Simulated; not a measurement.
# Property card for Ni

Ni:
```
Ni
1.0
    0.00000     1.73916     1.73916
    1.73916     0.00000     1.73916
    1.73916     1.73916     0.00000
Ni
1
Direct
  0.00000   0.00000   0.00000
```
The run is spin-polarised; directions of the spins, atom by atom: ↑.

Space group Fm-3m (No. 225), fcc (Cu type); conventional cell a = 3.478 Å, b = 3.478 Å, c = 3.478 Å, α = 90.00°, β = 90.00°, γ = 90.00°.

Method: PBE+D3(BJ) (plane waves, PAW). Structure relaxed to zero pressure with the same functional. Other levels are named where they apply.

Cell and energy:

```yaml
volume_per_atom: 10.52 Å³
density: 9.26 g/cm³
```

Electronic structure:

```yaml
electronic_character: metallic (no gap)
Density of states at the Fermi level: 1.6 states/eV per atom (mean over ±0.08 eV)
```

Magnetism:

```yaml
magnetic_order: ferromagnetic
net_moment: 0.63 μB per atom
```

Mechanics:

```yaml
Bulk modulus (Birch–Murnaghan fit): 218 GPa
Pressure derivative B′: 5.1
Elastic constants (relaxed ions, GPa): C11 = 306, C12 = 176, C44 = 150
mechanical_stability: stable (all eigenvalues of C positive)
hill_bulk_and_shear_moduli: 219 and 107 GPa
Young's modulus: 276 GPa
Poisson's ratio: 0.29
debye_temperature_from_the_elastic_constants: 515 K
```

Measured values beside these (the calculation is for a static lattice, so differences also hold thermal and zero-point effects unless the basis says static lattice):

| quantity | measured | PBE+D3(BJ) | basis and source |
|---|---|---|---|
| a (Å) | 3.508 | 3.478 | static lattice; 0 K; static lattice: zero-point anharmonic expansion removed; as given in Daniel Mejia-Rodriguez, S. B. Trickey, Physical review. B. (2018), arXiv:1807.09216 |
| B₀ (GPa) | 192 | 218 | static lattice; 0 K; 0 K value with the zero-point phonon effect removed; as given in Daniel Mejia-Rodriguez, S. B. Trickey, Physical review. B. (2018), arXiv:1807.09216 |
| C11 (GPa) | 261 | 306 | 0 K or low temperature; 0 K; low-temperature values given for 0 K; zero-point effects included; as given in Changle Li, Song Lu, Levente Vitos, Scripta Materialia (2021), arXiv:2102.01972 |
| C12 (GPa) | 151 | 176 | 0 K or low temperature; 0 K; low-temperature values given for 0 K; zero-point effects included; as given in Changle Li, Song Lu, Levente Vitos, Scripta Materialia (2021), arXiv:2102.01972 |
| C44 (GPa) | 132 | 150 | 0 K or low temperature; 0 K; low-temperature values given for 0 K; zero-point effects included; as given in Changle Li, Song Lu, Levente Vitos, Scripta Materialia (2021), arXiv:2102.01972 |

Symmetry was held in the PBE+D3(BJ) relaxation. Magnetic state: ferromagnetic, chosen from 3 collinear starts compared on coarse meshes (ties went to the first, and starts can fall back to one state), not a proven ground state. Textbook magnetic order: ferromagnetic. The pairwise dispersion correction was not fitted to metals. As this level gives no gap, shear constants depend on the k-mesh and smearing (Fermi–Dirac, 0.1 eV here). On the denser mesh and wider smearing of the elastic run this cell carries a stress of 0.3 GPa.

Potentials: the later of the program's two PAW sets.
